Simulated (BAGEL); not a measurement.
**HF/cc-pVTZ (density fitting with qzvpp-jkfit) run of HF (hydrogen fluoride)**

What is the vertical singlet–triplet gap of HF (hydrogen fluoride) at HF/cc-pVTZ (density fitting with qzvpp-jkfit)? 

The results are computed with BAGEL 1.2.2.

20 further runs of the same task are left out: 20 set aside as unsound or not needed.

**What was measured.**

From NIST CCCBDB, for the gas: dipole moment 1.82 D.

The runs below are set against these values where they give the same quantity.

## Step 1: Starting point

The species is HF (2 atoms), meant as a singlet with charge 0. SMILES: `F`. The shape is that of a PBE0-D4/def2-TZVP optimisation.

Bond lengths: F1–H2 0.920 Å.

## Step 2: The energy at HF/cc-pVTZ (density fitting with qzvpp-jkfit)

Input file input.json:

```json
{ "bagel": [

{
  "title": "molecule",
  "basis": "cc-pvtz.json",
  "df_basis": "qzvpp-jkfit",
  "angstrom": "true",
  "geometry": [
    { "atom": "F", "xyz": [   -0.390000,    0.144600,   -0.196400 ] },
    { "atom": "H", "xyz": [    0.390000,   -0.144600,    0.196400 ] }
  ]
},
{ "title": "hf" },
{ "title": "print", "file": "orbitals.molden", "orbitals": "true" }

]}
```

The basis set cc-pVTZ is read from a file made from the Basis Set Exchange's data (not shown).

Command:

```console
$ BAGEL_NUM_THREADS=1 BAGEL input.json > input.out
```

Standard output:

```text
* using 1 threads per process

  ===============================================================
  ===============================================================

  *** Geometry ***

  { "atom" : "F", "xyz" : [     -0.736993,      0.273254,     -0.371142 ] },
  { "atom" : "H", "xyz" : [      0.736993,     -0.273254,      0.371142 ] },

  Number of auxiliary basis functions:       95

  Since a DF basis is specified, we compute 2- and 3-index integrals:
    o Being stored without compression. Storage requirement is 0.001 GB

  Number of basis functions:       44
  Number of electrons      :       10

    * METHOD: MOLECULE                             0.01

  *** RHF ***

  === Nuclear Repulsion ===
     5.1769523111

      * DIIS with orbital gradients will be used.

  === RHF iteration (cc-pvtz.json) ===
      0        -99.90847463          0.04173145           0.00
      1       -100.00180606          0.02530398           0.00
      2       -100.05752552          0.00182174           0.00
      3       -100.05785515          0.00029793           0.00
      4       -100.05786644          0.00005449           0.00
      5       -100.05786691          0.00001081           0.00
      6       -100.05786693          0.00000090           0.00
      7       -100.05786693          0.00000018           0.00
      8       -100.05786693          0.00000006           0.00
      9       -100.05786693          0.00000001           0.00
     10       -100.05786693          0.00000000           0.00
    * SCF iteration converged.

    * Permanent dipole moment:
           (   -0.649507,     0.240817,    -0.327085) a.u.

    * METHOD: HF                                   0.03

    * METHOD: PRINT                                0.00

  ===============================================================
```

It took 0.24 s on 1 thread of Intel Xeon 6975P-C (Granite Rapids), shared host.

## Step 3: The triplet, same level

Input file input.json:

```json
{ "bagel" : [

{
  "title" : "molecule",
  "basis" : "cc-pvtz.json",
  "df_basis" : "qzvpp-jkfit",
  "angstrom" : true,
  "geometry" : [
    { "atom" : "F", "xyz" : [   -0.390000,    0.144600,   -0.196400 ] },
    { "atom" : "H", "xyz" : [    0.390000,   -0.144600,    0.196400 ] }
  ]
},
{ "title" : "uhf", "charge" : 0, "nopen" : 2 },
{ "title" : "print", "file" : "orbitals.molden", "orbitals" : true }

]}
```

The basis set cc-pVTZ is read from a file made from the Basis Set Exchange's data (not shown).

Command:

```console
$ BAGEL_NUM_THREADS=1 BAGEL input.json > input.out
```

Standard output:

```text
* using 1 threads per process

  ===============================================================
  ===============================================================

  *** Geometry ***

  { "atom" : "F", "xyz" : [     -0.736993,      0.273254,     -0.371142 ] },
  { "atom" : "H", "xyz" : [      0.736993,     -0.273254,      0.371142 ] },

  Number of auxiliary basis functions:       95

  Since a DF basis is specified, we compute 2- and 3-index integrals:
    o Being stored without compression. Storage requirement is 0.001 GB

  Number of basis functions:       44
  Number of electrons      :       10

    * METHOD: MOLECULE                             0.01

  *** Open-shell HF ***

  === Nuclear Repulsion ===
     5.1769523111

      * DIIS with orbital gradients will be used.

  === UHF iteration (cc-pvtz.json) ===
      0        -99.71253942          0.02077906           0.00
      1        -99.73090613          0.00614610           0.00
      2        -99.73265318          0.00247479           0.00
      3        -99.73289364          0.00055207           0.00
      4        -99.73293232          0.00010931           0.00
      5        -99.73293457          0.00002742           0.00
      6        -99.73293478          0.00000572           0.00
      7        -99.73293480          0.00000151           0.00
      8        -99.73293480          0.00000027           0.00
      9        -99.73293480          0.00000008           0.00
     10        -99.73293480          0.00000003           0.00
     11        -99.73293480          0.00000001           0.00
    * SCF iteration converged.

    * S^2 (UHF) is 2.0041

    * Permanent dipole moment:
           (    0.786571,    -0.291636,     0.396109) a.u.

    * METHOD: UHF                                  0.04

    * METHOD: PRINT                                0.00

  ===============================================================
```

Run time: 0.2 s. Hardware: 1 thread of Intel Xeon 6975P-C (Granite Rapids), shared host.

## Step 4: Results

At HF/cc-pVTZ (density fitting with qzvpp-jkfit):

| quantity | value |
| --- | --- |
| singlet: total energy | -100.05787 Eh |
| singlet: dipole moment | 1.95 D |
| singlet: HOMO energy | -17.49 eV |
| singlet: LUMO energy | 3.88 eV |
| singlet: HOMO–LUMO gap | 21.37 eV |
| triplet: total energy | -99.73293 Eh |
| triplet: dipole moment | 2.36 D |
| triplet: ⟨S²⟩ | 2.004 |
| vertical energy of the triplet above the singlet | 8.842 eV |

At this shape the triplet lies 8.84 eV (853 kJ/mol) above the singlet. At HF/cc-pVTZ: The measured dipole moment is 1.82 D (NIST CCCBDB); the computed value is 0.13 D (7 %) too high.
